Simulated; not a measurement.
# C₄H₄F₂: a short trajectory

What does C₄H₄F₂ do in its first 60 fs at constant energy, with the temperature set to 500 K?

Computed with an electronic-structure code, Gaussian basis. Level: r2SCAN/6-31G*.

### 1 Structure used throughout

An earlier PBE0-D4 in a triple-zeta def2 set relaxation fixed the geometry.

SMILES `C=C(F)C(=C)F`, 10 atoms, charge 0, spin multiplicity 1.

Atoms are counted from 1 here; the program's logs count them from 0.

Bond lengths: C1–C2 1.324 Å, C1–H7 1.081 Å, C1–H8 1.079 Å, C2–F3 1.338 Å, C2–C4 1.457 Å, C4–C5 1.324 Å, C4–F6 1.338 Å, C5–H9 1.081 Å, C5–H10 1.079 Å. Angles: C2–C1–H7 120.6°, C2–C1–H8 119.7°, H7–C1–H8 119.7°, C1–C2–F3 120.8°, C1–C2–C4 126.4°, F3–C2–C4 112.8°, C2–C4–C5 126.4°, C2–C4–F6 112.8°, C5–C4–F6 120.8°, C4–C5–H9 120.6°, C4–C5–H10 119.7°, H9–C5–H10 119.7°.

### 2 The run

Input file in.yaml:

```yaml
crystal:
  periodic: [false, false, false]
  atoms:
    - {symbol: C, position_ang: [-0.063420, -1.782438, 0.512548]}
    - {symbol: C, position_ang: [0.396120, -0.569392, 0.248623]}
    - {symbol: F, position_ang: [1.688201, -0.270776, 0.429139]}
    - {symbol: C, position_ang: [-0.379617, 0.559261, -0.247599]}
    - {symbol: C, position_ang: [0.080033, 1.772186, -0.511886]}
    - {symbol: F, position_ang: [-1.671796, 0.260790, -0.427625]}
    - {symbol: H, position_ang: [0.599016, -2.554260, 0.879052]}
    - {symbol: H, position_ang: [-1.109016, -2.003243, 0.359943]}
    - {symbol: H, position_ang: [-0.582244, 2.543910, -0.878880]}
    - {symbol: H, position_ang: [1.125822, 1.992661, -0.360117]}
basis:
  gaussian: {orbitals: "6-31G*"}
hamiltonian: {xc: {name: r2SCAN}}
md: {timestep: 2 fs, n_steps: 30, ensemble: nve, temperature: 500, initial_velocities: maxwell_boltzmann, seed: 963}
```

Run with:

```
dft run in.yaml --threads 4 --pin off --events-out ev --progress --plain --max-ram 10444MiB
```

Output:

```text
Functional definition: r2SCAN
  name "r2SCAN"
  cite "Furness, Kaplan, Ning, Perdew & Sun, J. Phys. Chem. Lett. 11, 8208 (2020) doi:10.1021/acs.jpclett.0c02405"
  cite "Furness, Kaplan, Ning, Perdew & Sun, J. Phys. Chem. Lett. 11, 9248 (2020) doi:10.1021/acs.jpclett.0c03077"
  parent r2scan
  parameter k0 = 0.174
  parameter k1 = 0.065
  parameter a1 = 4.9479
  exchange = r2scan_x(k0 = k0, k1 = k1, a1 = a1)
  correlation = r2scan_c
1084 factors; their error is unknown
mean field evaluation 1: about -9634.6747 eV, gradient 5.1e1 eV
mean field evaluation 2: about -9631.1467 eV, gradient 6.0e1 eV
mean field evaluation 4: about -9640.4847 eV, gradient 2.2e0 eV
mean field evaluation 8: about -9640.5046 eV, gradient 4.3e-2 eV
mean field evaluation 16: about -9640.4117 eV, gradient 4.4e-5 eV
mean field -9640.41169194 eV, -354.2785951731 hartree, gradient 3.6e-6 eV, S^2 0.000000; 0 other end points of the search recorded, 0 dependent functions left out
the calculation of the forces begins
reference -9640.41169747 eV, -354.2785953761 hartree; 23, 23 occupied and 75, 75 virtual orbitals, 1084 factors
md step     0: t =     0.00 fs  T =   500.0 K  F+E_penalty+E_count = -9640.41169194 eV  E_kin = 0.517040 eV  conserved = -9639.89465195 eV  (29 SCF iters)
these checks for a lower state are left out or cut short: starts, cluster_reference, orbital_swaps, neighbouring_geometries, increment
1084 factors; their error is unknown
mean field -9640.23495197 eV, -354.2721000991 hartree, gradient 2.1e-5 eV, S^2 0.000000; 0 other end points of the search recorded, 0 dependent functions left out
the calculation of the forces begins
reference -9640.23495765 eV, -354.2721003076 hartree; 23, 23 occupied and 75, 75 virtual orbitals, 1084 factors
md step     1: t =     2.00 fs  T =   381.5 K  F+E_penalty+E_count = -9640.23495197 eV  E_kin = 0.394477 eV  conserved = -9639.84047546 eV  (30 SCF iters)
these checks for a lower state are left out or cut short: starts, cluster_reference, orbital_swaps, neighbouring_geometries, increment
1084 factors; their error is unknown
mean field evaluation 32: about -9640.2114 eV, gradient 2.0e-5 eV
mean field -9640.21136830 eV, -354.2712334151 hartree, gradient 2.0e-5 eV, S^2 0.000000; 0 other end points of the search recorded, 0 dependent functions left out
the calculation of the forces begins
reference -9640.21137400 eV, -354.2712336244 hartree; 23, 23 occupied and 75, 75 virtual orbitals, 1084 factors
md step     2: t =     4.00 fs  T =   348.2 K  F+E_penalty+E_count = -9640.21136830 eV  E_kin = 0.360093 eV  conserved = -9639.85127504 eV  (31 SCF iters)
[... from here on, the SCF cycles and remarks between the steps are left out ...]
md step     3: t =     6.00 fs  T =   315.4 K  F+E_penalty+E_count = -9640.20841926 eV  E_kin = 0.326159 eV  conserved = -9639.88225985 eV  (31 SCF iters)
md step     4: t =     8.00 fs  T =   193.7 K  F+E_penalty+E_count = -9640.01912711 eV  E_kin = 0.200252 eV  conserved = -9639.81887489 eV  (31 SCF iters)
md step     5: t =    10.00 fs  T =   237.1 K  F+E_penalty+E_count = -9640.11820156 eV  E_kin = 0.245229 eV  conserved = -9639.87297265 eV  (32 SCF iters)
md step     6: t =    12.00 fs  T =   105.8 K  F+E_penalty+E_count = -9639.93733865 eV  E_kin = 0.109433 eV  conserved = -9639.82790608 eV  (34 SCF iters)
md step     7: t =    14.00 fs  T =   156.4 K  F+E_penalty+E_count = -9640.01315270 eV  E_kin = 0.161702 eV  conserved = -9639.85145057 eV  (33 SCF iters)
md step     8: t =    16.00 fs  T =   164.4 K  F+E_penalty+E_count = -9640.03097829 eV  E_kin = 0.170035 eV  conserved = -9639.86094295 eV  (32 SCF iters)
md step     9: t =    18.00 fs  T =   178.7 K  F+E_penalty+E_count = -9640.02104211 eV  E_kin = 0.184832 eV  conserved = -9639.83621056 eV  (33 SCF iters)
md step    10: t =    20.00 fs  T =   273.9 K  F+E_penalty+E_count = -9640.14173551 eV  E_kin = 0.283187 eV  conserved = -9639.85854806 eV  (32 SCF iters)
md step    11: t =    22.00 fs  T =   229.1 K  F+E_penalty+E_count = -9640.06472996 eV  E_kin = 0.236921 eV  conserved = -9639.82780913 eV  (31 SCF iters)
md step    12: t =    24.00 fs  T =   330.4 K  F+E_penalty+E_count = -9640.19947861 eV  E_kin = 0.341711 eV  conserved = -9639.85776719 eV  (31 SCF iters)
md step    13: t =    26.00 fs  T =   298.1 K  F+E_penalty+E_count = -9640.15005540 eV  E_kin = 0.308307 eV  conserved = -9639.84174877 eV  (31 SCF iters)
md step    14: t =    28.00 fs  T =   310.2 K  F+E_penalty+E_count = -9640.18354239 eV  E_kin = 0.320737 eV  conserved = -9639.86280494 eV  (33 SCF iters)
md step    15: t =    30.00 fs  T =   301.2 K  F+E_penalty+E_count = -9640.15762894 eV  E_kin = 0.311427 eV  conserved = -9639.84620155 eV  (32 SCF iters)
md step    16: t =    32.00 fs  T =   243.6 K  F+E_penalty+E_count = -9640.08599875 eV  E_kin = 0.251861 eV  conserved = -9639.83413765 eV  (31 SCF iters)
md step    17: t =    34.00 fs  T =   303.5 K  F+E_penalty+E_count = -9640.17493097 eV  E_kin = 0.313838 eV  conserved = -9639.86109340 eV  (31 SCF iters)
md step    18: t =    36.00 fs  T =   265.9 K  F+E_penalty+E_count = -9640.10412950 eV  E_kin = 0.274992 eV  conserved = -9639.82913783 eV  (53 SCF iters)
md step    19: t =    38.00 fs  T =   302.5 K  F+E_penalty+E_count = -9640.18320220 eV  E_kin = 0.312834 eV  conserved = -9639.87036857 eV  (31 SCF iters)
md step    20: t =    40.00 fs  T =   269.4 K  F+E_penalty+E_count = -9640.12513303 eV  E_kin = 0.278620 eV  conserved = -9639.84651303 eV  (31 SCF iters)
md step    21: t =    42.00 fs  T =   252.6 K  F+E_penalty+E_count = -9640.10362589 eV  E_kin = 0.261194 eV  conserved = -9639.84243203 eV  (31 SCF iters)
md step    22: t =    44.00 fs  T =   290.1 K  F+E_penalty+E_count = -9640.16650241 eV  E_kin = 0.299983 eV  conserved = -9639.86651960 eV  (31 SCF iters)
md step    23: t =    46.00 fs  T =   240.2 K  F+E_penalty+E_count = -9640.08011855 eV  E_kin = 0.248436 eV  conserved = -9639.83168222 eV  (33 SCF iters)
md step    24: t =    48.00 fs  T =   244.0 K  F+E_penalty+E_count = -9640.11410732 eV  E_kin = 0.252307 eV  conserved = -9639.86180014 eV  (32 SCF iters)
md step    25: t =    50.00 fs  T =   197.2 K  F+E_penalty+E_count = -9640.05265031 eV  E_kin = 0.203954 eV  conserved = -9639.84869678 eV  (35 SCF iters)
md step    26: t =    52.00 fs  T =   196.7 K  F+E_penalty+E_count = -9640.04882980 eV  E_kin = 0.203402 eV  conserved = -9639.84542747 eV  (33 SCF iters)
md step    27: t =    54.00 fs  T =   232.5 K  F+E_penalty+E_count = -9640.10053390 eV  E_kin = 0.240475 eV  conserved = -9639.86005862 eV  (32 SCF iters)
md step    28: t =    56.00 fs  T =   242.2 K  F+E_penalty+E_count = -9640.09795347 eV  E_kin = 0.250462 eV  conserved = -9639.84749144 eV  (32 SCF iters)
md step    29: t =    58.00 fs  T =   250.6 K  F+E_penalty+E_count = -9640.10581751 eV  E_kin = 0.259189 eV  conserved = -9639.84662850 eV  (31 SCF iters)
these checks for a lower state are left out or cut short: starts, cluster_reference, orbital_swaps, neighbouring_geometries, increment
1084 factors; their error is unknown
mean field evaluation 256: about -9640.0942 eV, gradient 2.1e-5 eV
mean field -9640.09416774 eV, -354.2669263738 hartree, gradient 2.2e-5 eV, S^2 0.000000; 0 other end points of the search recorded, 0 dependent functions left out
the calculation of the forces begins
reference -9640.09417333 eV, -354.2669265793 hartree; 23, 23 occupied and 75, 75 virtual orbitals, 1084 factors
1084 factors; their error is unknown
mean field -9640.09416774 eV, -354.2669263738 hartree, gradient 1.3e-5 eV, S^2 0.000000; 1 other end points of the search recorded, 0 dependent functions left out
the calculation of the forces begins
reference -9640.09417333 eV, -354.2669265793 hartree; 23, 23 occupied and 75, 75 virtual orbitals, 1084 factors
md step    30: t =    60.00 fs  T =   233.8 K  F+E_penalty+E_count = -9640.09416774 eV  E_kin = 0.241798 eV  conserved = -9639.85236940 eV  (50 SCF iters)
Total energy: -9640.09417333 eV, -354.2669265793 hartree
Atom 0 at    -0.051225    -1.789581     0.575812 Å, force     0.054001    -2.511476     0.815255 eV/Å
Atom 1 at     0.439313    -0.625137     0.210273 Å, force    -0.115576     2.234873     0.515812 eV/Å
Atom 2 at     1.741543    -0.298119     0.424261 Å, force    -0.309713    -0.090177    -0.486263 eV/Å
Atom 3 at    -0.377389     0.567914    -0.203323 Å, force    -1.034401    -0.435265    -1.133521 eV/Å
Atom 4 at     0.020112     1.810371    -0.489897 Å, force     0.157494     0.733284    -0.127321 eV/Å
Atom 5 at    -1.713370     0.293065    -0.495166 Å, force     1.260315    -0.417158     0.719875 eV/Å
Atom 6 at     0.539635    -2.682201     0.976539 Å, force    -0.560045     1.629151    -0.659472 eV/Å
Atom 7 at    -1.122612    -1.938692     0.540420 Å, force    -0.120983     0.033819    -0.274713 eV/Å
Atom 8 at    -0.638861     2.632319    -0.880867 Å, force     0.438458    -1.213291     0.498611 eV/Å
Atom 9 at     1.061077     2.065935    -0.357633 Å, force     0.230450     0.036241     0.131737 eV/Å
Dipole moment:     0.027893    -0.018607     0.035102 e Å
```

It took 30 s on 4 threads of Intel Xeon Platinum 8488C, shared host.

### 3 Frames and traces

One row in 2; energies are counted from the first frame:

```tsv
time (fs)	T (K)	potential (meV)	conserved (meV)	C1–H7 (Å)
0.0	500	0.0	0.00	1.081
4.0	348	200.3	43.38	1.149
8.0	194	392.6	75.78	1.013
12.0	106	474.4	66.75	1.170
16.0	164	380.7	33.71	1.049
20.0	274	270.0	36.10	1.113
24.0	330	212.2	36.89	1.123
28.0	310	228.1	31.85	1.033
32.0	244	325.7	60.51	1.163
36.0	266	307.6	65.51	1.022
40.0	269	286.6	48.14	1.134
44.0	290	245.2	28.13	1.085
48.0	244	297.6	32.85	1.073
52.0	197	362.9	49.23	1.140
56.0	242	313.7	47.16	1.025
60.0	234	317.5	42.28	1.143
```

Positions (Å) and forces (eV/Å) at 60.0 fs:

```xyz
10

C    -0.051   -1.790    0.576    0.054   -2.511    0.815
C     0.439   -0.625    0.210   -0.116    2.235    0.516
F     1.742   -0.298    0.424   -0.310   -0.090   -0.486
C    -0.377    0.568   -0.203   -1.034   -0.435   -1.134
C     0.020    1.810   -0.490    0.157    0.733   -0.127
F    -1.713    0.293   -0.495    1.260   -0.417    0.720
H     0.540   -2.682    0.977   -0.560    1.629   -0.659
H    -1.123   -1.939    0.540   -0.121    0.034   -0.275
H    -0.639    2.632   -0.881    0.438   -1.213    0.499
H     1.061    2.066   -0.358    0.230    0.036    0.132
```

### 4 Results

```
                              quantity                          value
                                length             30 steps of 2.0 fs
     temperature, first and last frame                     500, 234 K
              temperature, second half  mean 254 K, from 197 to 303 K
                swing of the potential                        474 meV
largest change of the conserved energy                      75.78 meV
                        range of C1–H7               1.013 to 1.170 Å
```

From 500 K at the start the temperature swings between 106 and 500 K: with 10 atoms it has no steady value yet; starting near a minimum, about half of the kinetic energy flows into the potential. The conserved energy moves by 75.78 meV, 16.0 % of the potential's swing: the step is long for the fastest motion. C1–H7 swings most, by 0.16 Å; no bond breaks. A run of 60 fs gives no averages.
